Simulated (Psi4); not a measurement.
# SVWN5/cc-pVTZ run of CH4S (methanethiol), part 2 of 2

Psi4 1.11. The steps go on from the part before.

### Step 3. The doublet cation: energy and forces at USVWN5/cc-pVTZ

Contents of input.in:

```
memory 1.6 GB

molecule {
  1 2
  C
  S 1 r2
  H 1 r3 2 a3
  H 1 r4 3 a4 2 d4
  H 1 r5 3 a5 4 d5
  H 2 r6 1 a6 3 d6

  r2 = 1.806122
  r3 = 1.089289
  a3 = 111.52958
  r4 = 1.090036
  a4 = 108.56953
  d4 = 116.64581
  r5 = 1.08929
  a5 = 110.29746
  d5 = 118.84475
  r6 = 1.341756
  a6 = 97.1245
  d6 = -61.90743
  symmetry c1
  no_reorient
  no_com
}

set {
  basis cc-pVTZ
  reference uks
  puream true
  e_convergence 1e-09
  d_convergence 1e-08
  scf_type pk
  dft_radial_points 99
  dft_spherical_points 590
  maxiter 100
}

e_tot, wfn = gradient("scf", dft_functional={"name": "SVWN5", "x_functionals": {"LDA_X": {}}, "c_functionals": {"LDA_C_VWN": {}}}, return_wfn=True)
oeprop(wfn, "MULLIKEN_CHARGES", "LOWDIN_CHARGES", "MAYER_INDICES")
```

Launch:

```console
$ psi4 input.in input.out -n 1
```

input.out:

```text
Psi4 1.11 release

gradient() will perform analytic gradient computation.

   => Loading Basis Set <=

    Name: CC-PVTZ
    Role: ORBITAL
    Keyword: BASIS

         ---------------------------------------------------------
                                   SCF
                              UKS Reference
                        1 Threads,   1525 MiB Core
         ---------------------------------------------------------

  ==> Geometry <==

    Molecular point group: c1
    Full point group: C1

    Geometry (in Angstrom), charge = 1, multiplicity = 2:

       Center              X                  Y                   Z               Mass
    ------------   -----------------  -----------------  -----------------  -----------------
         C           -0.022944622589    -0.012247473676    -1.221197909662    12.000000000000
         S           -0.022944622589    -0.012247473676     0.584924090338    31.972071174400
         H           -0.022944622589     1.001039905839    -1.620946845916     1.007825032230
         H           -0.946491856037    -0.505215389780    -1.524878041674     1.007825032230
         H            0.818928372582    -0.576162850747    -1.620950347559     1.007825032230
         H            1.151597129739     0.614703692738     0.751336441160     1.007825032230

  Running in c1 symmetry.

  Rotational constants: A =      3.44388  B =      0.43574  C =      0.41768 [cm^-1]
  Rotational constants: A = 103244.80532  B =  13063.29067  C =  12521.59658 [MHz]
  Nuclear repulsion =   56.535155535086560

  Charge       = 1
  Multiplicity = 2
  Electrons    = 25
  Nalpha       = 13
  Nbeta        = 12

  ==> Algorithm <==

  SCF Algorithm Type is PK.
  DIIS enabled.
  MOM disabled.
  Fractional occupation disabled.
  Guess Type is SAD.
  Energy threshold   = 1.00e-09
  Density threshold  = 1.00e-08
  Integral threshold = 1.00e-12

  ==> Primary Basis <==

  Basis Set: CC-PVTZ
    Blend: CC-PVTZ
    Number of shells: 46
    Number of basis functions: 120
    Number of Cartesian functions: 134
    Spherical Harmonics?: true
    Max angular momentum: 3

  ==> DFT Potential <==

   => LibXC <=

    Version 7.1.2

   => Composite Functional: SVWN5 <=

    Slater exchange
    Vosko, Wilk & Nusair (VWN5)

    Deriv               =              1
    GGA                 =          FALSE
    Meta                =          FALSE

    Exchange Hybrid     =          FALSE
    MP2 Hybrid          =          FALSE

   => Exchange Functionals <=

    1.0000         XC_LDA_X

   => Correlation Functionals <=

    1.0000     XC_LDA_C_VWN

   => LibXC Density Thresholds  <==

    XC_LDA_C_VWN:  1.00E-15
    XC_LDA_X:  1.00E-15

   => Molecular Quadrature <=

    Radial Scheme          =       TREUTLER
    Pruning Scheme         =           NONE
    Nuclear Scheme         =       TREUTLER

    Blocking Scheme        =         OCTREE
    BS radius alpha        =              1
    Pruning alpha          =              1
    Radial Points          =             99
    Spherical Points       =            590
    Total Points           =         332911
    Total Blocks           =           2447
    Max Points             =            256
    Max Functions          =            120
    Weights Tolerance      =       1.00E-15

  ==> Integral Setup <==

  Using in-core PK algorithm.
   Calculation information:
      Number of atoms:                   6
      Number of AO shells:              46
      Number of primitives:            118
      Number of atomic orbitals:       134
      Number of basis functions:       120

      Integral cutoff                 1.00e-12
      Number of threads:                 1

  Performing in-core PK
  Using 52714860 doubles for integral storage.
  We computed 583081 shell quartets total.
  Whereas there are 584821 unique shell quartets.

  ==> DiskJK: Disk-Based J/K Matrices <==

    J tasked:                  Yes
    K tasked:                   No
    wK tasked:                  No
    Memory [MiB]:             1029
    Schwarz Cutoff:          1E-12

  Cached 33.3% of DFT collocation blocks in 0.088 [GiB].

  Minimum eigenvalue in the overlap matrix is 1.7139146116E-03.
  Reciprocal condition number of the overlap matrix is 2.6117906954E-04.
    Using symmetric orthogonalization.

  ==> Pre-Iterations <==

  SCF Guess: Superposition of Atomic Densities via on-the-fly atomic UHF (no occupation information).

   -------------------------
    Irrep   Nso     Nmo
   -------------------------
     A        120     120
   -------------------------
    Total     120     120
   -------------------------

  ==> Iterations <==

                        Total Energy        Delta E     RMS |[F,P]|

   @UKS iter SAD:  -436.66486382675316   -4.36665e+02   0.00000e+00
   @UKS iter   1:  -436.32554075710021    3.39323e-01   6.52833e-03 ADIIS/DIIS
   @UKS iter   2:  -435.41526496479173    9.10276e-01   1.04263e-02 ADIIS/DIIS
   @UKS iter   3:  -436.57153431372996   -1.15627e+00   2.19393e-03 ADIIS/DIIS
   @UKS iter   4:  -436.61453551832085   -4.30012e-02   6.41548e-04 ADIIS/DIIS
   @UKS iter   5:  -436.61722476720473   -2.68925e-03   2.26699e-04 ADIIS/DIIS
   @UKS iter   6:  -436.61765890981786   -4.34143e-04   4.44555e-05 DIIS
   @UKS iter   7:  -436.61767724779509   -1.83380e-05   1.22976e-05 DIIS
   @UKS iter   8:  -436.61767853127827   -1.28348e-06   3.34723e-06 DIIS
   @UKS iter   9:  -436.61767863634469   -1.05066e-07   5.25793e-07 DIIS
   @UKS iter  10:  -436.61767863927554   -2.93085e-09   1.26854e-07 DIIS
   @UKS iter  11:  -436.61767863943777   -1.62231e-10   1.88200e-08 DIIS
   @UKS iter  12:  -436.61767863944021   -2.44427e-12   2.57691e-09 DIIS
  Energy and wave function converged.

  ==> Post-Iterations <==

   Electrons on quadrature grid:
      Nalpha   =   12.9999997106 ; deviation = -2.894e-07
      Nbeta    =   11.9999997802 ; deviation = -2.198e-07
      Ntotal   =   24.9999994907 ; deviation = -5.093e-07

   @Spin Contamination Metric:   1.862799870E-03
   @S^2 Expected:                7.500000000E-01
   @S^2 Observed:                7.518627999E-01
   @S   Expected:                5.000000000E-01
   @S   Observed:                5.000000000E-01

    Orbital Energies [Eh]
    ---------------------

    Alpha Occupied:

       1A    -88.098213     2A    -10.064585     3A     -7.992184
       4A     -6.051255     5A     -6.045671     6A     -6.041418
       7A     -1.017651     8A     -0.858831     9A     -0.685630
      10A     -0.650604    11A     -0.621434    12A     -0.583422
      13A     -0.535700

    Alpha Virtual:

      14A     -0.277718    15A     -0.242477    16A     -0.157049
      17A     -0.134895    18A     -0.132608    19A     -0.057273
      20A     -0.025732    21A     -0.025079    22A     -0.018972
      23A     -0.012065    24A      0.019589    25A      0.028561
      26A      0.081305    27A      0.110894    28A      0.126199
      29A      0.180289    30A      0.210830    31A      0.212713
      32A      0.229557    33A      0.310268    34A      0.360390
      35A      0.410735    36A      0.424144    37A      0.483674
      38A      0.533694    39A      0.587309    40A      0.604195
      41A      0.671752    42A      0.685158    43A      0.737477
      44A      0.776030    45A      0.787467    46A      0.865799
      47A      0.931403    48A      0.937883    49A      1.014054
      50A      1.014166    51A      1.041261    52A      1.144788
      53A      1.199089    54A      1.227804    55A      1.247098
      56A      1.260776    57A      1.293222    58A      1.365667
      59A      1.409472    60A      1.456803    61A      1.457869
      62A      1.550295    63A      1.553178    64A      1.623807
      65A      1.668782    66A      1.839717    67A      1.917079
      68A      1.954595    69A      2.016101    70A      2.051833
      71A      2.205772    72A      2.328596    73A      2.384783
      74A      2.407135    75A      2.470169    76A      2.587261
      77A      2.622113    78A      2.690811    79A      2.696612
      80A      2.708419    81A      2.732145    82A      2.948694
      83A      2.949351    84A      2.981487    85A      2.996660
      86A      3.065526    87A      3.076803    88A      3.114425
      89A      3.176257    90A      3.249194    91A      3.250062
      92A      3.270279    93A      3.379752    94A      3.437749
      95A      3.440526    96A      3.527290    97A      3.642331
      98A      3.642913    99A      3.660082   100A      3.699219
     101A      3.747949   102A      3.765438   103A      3.792883
     104A      3.802353   105A      3.939447   106A      3.989043
     107A      4.268274   108A      4.395994   109A      4.398462
     110A      4.587181   111A      4.694181   112A      4.733836
     113A      4.784304   114A      4.869773   115A      4.901342
     116A      4.913230   117A      5.229968   118A      5.448331
     119A      5.479218   120A     12.197491

    Beta Occupied:

       1A    -88.093234     2A    -10.063824     3A     -7.986195
       4A     -6.041185     5A     -6.038411     6A     -6.037045
       7A     -0.998633     8A     -0.847310     9A     -0.676305
      10A     -0.635780    11A     -0.614827    12A     -0.573555

    Beta Virtual:

      13A     -0.489820    14A     -0.269669    15A     -0.229300
      16A     -0.152393    17A     -0.129466    18A     -0.126713
      19A     -0.045321    20A     -0.016113    21A     -0.013740
      22A     -0.010053    23A      0.014202    24A      0.026749
      25A      0.051456    26A      0.086089    27A      0.124414
      28A      0.133438    29A      0.193720    30A      0.214558
      31A      0.217966    32A      0.232962    33A      0.317985
      34A      0.370996    35A      0.424078    36A      0.429061
      37A      0.496367    38A      0.547436    39A      0.593578
      40A      0.609588    41A      0.678623    42A      0.689540
      43A      0.741771    44A      0.780472    45A      0.795221
      46A      0.873035    47A      0.940346    48A      0.951615
      49A      1.020690    50A      1.022156    51A      1.043786
      52A      1.176602    53A      1.221050    54A      1.245167
      55A      1.273309    56A      1.275861    57A      1.304581
      58A      1.387891    59A      1.438477    60A      1.483639
      61A      1.501913    62A      1.558348    63A      1.585495
      64A      1.633259    65A      1.692828    66A      1.848356
      67A      1.929665    68A      1.961841    69A      2.020058
      70A      2.065755    71A      2.208744    72A      2.332680
      73A      2.391336    74A      2.410849    75A      2.475178
      76A      2.594381    77A      2.626234    78A      2.697592
      79A      2.700452    80A      2.710905    81A      2.739105
      82A      2.952646    83A      2.953612    84A      2.987582
      85A      3.001593    86A      3.071339    87A      3.084539
      88A      3.118801    89A      3.181454    90A      3.253829
      91A      3.258315    92A      3.275679    93A      3.382160
      94A      3.442133    95A      3.447307    96A      3.533929
      97A      3.647013    98A      3.649194    99A      3.666360
     100A      3.704804   101A      3.750297   102A      3.772577
     103A      3.797617   104A      3.810306   105A      3.944707
     106A      3.995030   107A      4.274899   108A      4.402986
     109A      4.403079   110A      4.592648   111A      4.702231
     112A      4.736180   113A      4.789619   114A      4.874932
     115A      4.907516   116A      4.920540   117A      5.241797
     118A      5.457416   119A      5.483455   120A     12.200248

    Final Occupation by Irrep:
              A
    DOCC [    12 ]
    SOCC [     1 ]
    NA   [    13 ]
    NB   [    12 ]

  @UKS Final Energy:  -436.61767863944021

   => Energetics <=

    Nuclear Repulsion Energy =             56.5351555350865596
    One-Electron Energy =                -707.7649980109365515
    Two-Electron Energy =                 245.0519659853134158
    DFT Exchange-Correlation Energy =     -30.4398021489036488
    Empirical Dispersion Energy =           0.0000000000000000
    VV10 Nonlocal Energy =                  0.0000000000000000
    Total Energy =                       -436.6176786394402143

  UHF NO Occupations:
  HONO-2 :   11  A 1.9997944
  HONO-1 :   12  A 1.9994835
  HONO-0 :   13  A 1.0000000
  LUNO+0 :   14  A 0.0005165
  LUNO+1 :   15  A 0.0002056
  LUNO+2 :   16  A 0.0001204
  LUNO+3 :   17  A 0.0000705

Computation Completed

Properties will be evaluated at   0.000000,   0.000000,   0.000000 [a0]

Properties computed using the SCF density matrix

 Multipole Moments:

 ------------------------------------------------------------------------------------
     Multipole            Electronic (a.u.)      Nuclear  (a.u.)        Total (a.u.)
 ------------------------------------------------------------------------------------

 L = 1.  Multiply by 2.5417464519 to convert [e a0] to [Debye]
 Dipole X            :         -0.5267419            0.9378849            0.4111431
 Dipole Y            :         -0.2811675            0.5006280            0.2194606
 Dipole Z            :          3.3283508           -3.7489158           -0.4205650
 Magnitude           :                                                    0.6277551

 ------------------------------------------------------------------------------------

	total time  =         17 seconds =       0.28 minutes

         ------------------------------------------------------------
                                   SCF GRAD
         ------------------------------------------------------------

  ==> Geometry <==

    Molecular point group: c1
    Full point group: C1

    Geometry (in Angstrom), charge = 1, multiplicity = 2:

       Center              X                  Y                   Z               Mass
    ------------   -----------------  -----------------  -----------------  -----------------
         C           -0.022944622589    -0.012247473676    -1.221197909662    12.000000000000
         S           -0.022944622589    -0.012247473676     0.584924090338    31.972071174400
         H           -0.022944622589     1.001039905839    -1.620946845916     1.007825032230
         H           -0.946491856037    -0.505215389780    -1.524878041674     1.007825032230
         H            0.818928372582    -0.576162850747    -1.620950347559     1.007825032230
         H            1.151597129739     0.614703692738     0.751336441160     1.007825032230

  Nuclear repulsion =   56.535155535086560

  ==> Basis Set <==

  Basis Set: CC-PVTZ
    Blend: CC-PVTZ
    Number of shells: 46
    Number of basis functions: 120
    Number of Cartesian functions: 134
    Spherical Harmonics?: true
    Max angular momentum: 3

  ==> DirectJKGrad: Integral-Direct SCF Gradients <==

    Gradient:                    1
    J tasked:                  Yes
    K tasked:                   No
    wK tasked:                  No
    Integrals threads:           1
    Schwarz Cutoff:          1E-12

  ==> DFT Potential <==

   => LibXC <=

    Version 7.1.2

   => Composite Functional: SVWN5 <=

    Slater exchange
    Vosko, Wilk & Nusair (VWN5)

    Deriv               =              1
    GGA                 =          FALSE
    Meta                =          FALSE

    Exchange Hybrid     =          FALSE
    MP2 Hybrid          =          FALSE

   => Exchange Functionals <=

    1.0000         XC_LDA_X

   => Correlation Functionals <=

    1.0000     XC_LDA_C_VWN

   => LibXC Density Thresholds  <==

    XC_LDA_C_VWN:  1.00E-15
    XC_LDA_X:  1.00E-15

   => Molecular Quadrature <=

    Radial Scheme          =       TREUTLER
    Pruning Scheme         =           NONE
    Nuclear Scheme         =       TREUTLER

    Blocking Scheme        =         OCTREE
    BS radius alpha        =              1
    Pruning alpha          =              1
    Radial Points          =             99
    Spherical Points       =            590
    Total Points           =         332911
    Total Blocks           =           2447
    Max Points             =            256
    Max Functions          =            120
    Weights Tolerance      =       1.00E-15

  -Total Gradient:
     Atom            X                  Y                   Z
    ------   -----------------  -----------------  -----------------
       1        0.016531734761     0.008824606005    -0.025351487213
       2        0.011148882121     0.005951218497     0.025359666021
       3       -0.005368138085    -0.013255087596     0.001294292023
       4        0.006236209284     0.003328741723     0.000358779820
       5       -0.013999870872     0.002916437963     0.001293946265
       6       -0.014548830983    -0.007765923938    -0.002955679722

	total time  =         11 seconds =       0.18 minutes

Properties will be evaluated at   0.000000,   0.000000,   0.000000 [a0]
OEProp: No title given, name of density matrix used for the following properties is 'SCF alpha density'
  Mulliken Charges: (a.u.)
   Center  Symbol    Alpha    Beta     Spin     Total
       1     C     3.14879  3.11689  0.03190 -0.26569
       2     S     8.21277  7.31010  0.90267  0.47712
       3     H     0.42044  0.37837  0.04207  0.20119
       4     H     0.40686  0.40969 -0.00283  0.18345
       5     H     0.42044  0.37837  0.04207  0.20119
       6     H     0.39070  0.40658 -0.01588  0.20273

   Total alpha = 13.00000, Total beta = 12.00000, Total charge =  1.00000

  Lowdin Charges: (a.u.)
   Center  Symbol    Alpha    Beta     Spin     Total
       1     C     3.02037  2.94128  0.07909  0.03834
       2     S     7.93312  7.10880  0.82431  0.95808
       3     H     0.50507  0.46944  0.03563  0.02549
       4     H     0.49430  0.49330  0.00100  0.01239
       5     H     0.50507  0.46944  0.03563  0.02549
       6     H     0.54207  0.51774  0.02433 -0.05980

  Total alpha = 13.00000, Total beta = 12.00000, Total charge =  1.00000

  Mayer Bond Indices:

  Total Bond Index:
  Irrep: 1 Size: 6 x 6

                 1                   2                   3                   4                   5

    1     0.00000000000000     1.11769287211478     0.88834594547479     0.93387009288948     0.88834517432597
    2     1.11769287211478     0.00000000000000     0.06469573824877     0.01975945343441     0.06469623535812
    3     0.88834594547479     0.06469573824877     0.00000000000000     0.00600707916793     0.00707101613685
    4     0.93387009288948     0.01975945343441     0.00600707916793     0.00000000000000     0.00600704689867
    5     0.88834517432597     0.06469623535812     0.00707101613685     0.00600704689867     0.00000000000000
    6     0.01639717582167     0.95324183046877     0.00014748443150     0.00673489277610     0.00014749485266

                 6

    1     0.01639717582167
    2     0.95324183046877
    3     0.00014748443150
    4     0.00673489277610
    5     0.00014749485266
    6     0.00000000000000

  Alpha Contribution:
  Irrep: 1 Size: 6 x 6

                 1                   2                   3                   4                   5

    1     0.00000000000000     0.50728798755614     0.47333852847505     0.46618636609981     0.47333852494947
    2     0.50728798755614     0.00000000000000     0.01006596499781     0.00932490684223     0.01006595706648
    3     0.47333852847505     0.01006596499781     0.00000000000000     0.00333785975751     0.00366289538916
    4     0.46618636609981     0.00932490684223     0.00333785975751     0.00000000000000     0.00333784799141
    5     0.47333852494947     0.01006595706648     0.00366289538916     0.00333784799141     0.00000000000000
    6     0.00723162981660     0.48091321220757    -0.00010771949122     0.00346009200443    -0.00010771500722

                 6

    1     0.00723162981660
    2     0.48091321220757
    3    -0.00010771949122
    4     0.00346009200443
    5    -0.00010771500722
    6     0.00000000000000

  Beta Contribution:
  Irrep: 1 Size: 6 x 6

                 1                   2                   3                   4                   5

    1     0.00000000000000     0.61040488455864     0.41500741699973     0.46768372678967     0.41500664937650
    2     0.61040488455864     0.00000000000000     0.05462977325095     0.01043454659218     0.05463027829164
    3     0.41500741699973     0.05462977325095     0.00000000000000     0.00266921941042     0.00340812074769
    4     0.46768372678967     0.01043454659218     0.00266921941042     0.00000000000000     0.00266919890726
    5     0.41500664937650     0.05463027829164     0.00340812074769     0.00266919890726     0.00000000000000
    6     0.00916554600507     0.47232861826119     0.00025520392272     0.00327480077167     0.00025520985988

                 6

    1     0.00916554600507
    2     0.47232861826119
    3     0.00025520392272
    4     0.00327480077167
    5     0.00025520985988
    6     0.00000000000000

  Atomic Valences:

 #  #
 Irrep: 1
      1:    3.844651260626685
      2:    2.220086129624836
      3:    0.966267263459831
      4:    0.972378565166588
      5:    0.966266967572269
      6:    0.976668878350695

    Psi4 run time: 0:00:27.70
```

Run time: 29 s. Hardware: 1 thread of Intel Xeon 6975P-C (Granite Rapids), shared host; peak memory 0.92 GiB.

### Step 4. What came out

The summary covers parts 1 to 2.

Level: SVWN5/cc-pVTZ.

| quantity | value |
| --- | --- |
| singlet CH4S: total energy | -436.96586 Eh |
| singlet CH4S: dipole moment | 1.59 D |
| singlet CH4S: HOMO energy | -5.61 eV |
| singlet CH4S: LUMO energy | -0.49 eV |
| singlet CH4S: HOMO–LUMO gap | 5.11 eV |
| doublet cation: total energy | -436.61768 Eh |
| doublet cation: HOMO energy (highest over α and β) | -14.58 eV |
| doublet cation: LUMO energy (lowest over α and β) | -13.33 eV |
| doublet cation: ⟨S²⟩ | 0.752 |
| doublet cation: largest force on an atom | 1.621 eV/Å |
| vertical ionisation energy (to the doublet cation) | 9.475 eV |

In words: Removing an electron at fixed nuclei costs 9.47 eV (914 kJ/mol). The negative HOMO energy of the first species, 5.61 eV, lies 3.87 eV below that difference. The measured vertical value is 9.44 eV (NIST CCCBDB): this level is 0.03 eV (0.4 %) too high. At SVWN5/cc-pVTZ: Experiment gives 1.52 D for the dipole moment (NIST CCCBDB), so the computed value is 0.07 D (4 %) too high.
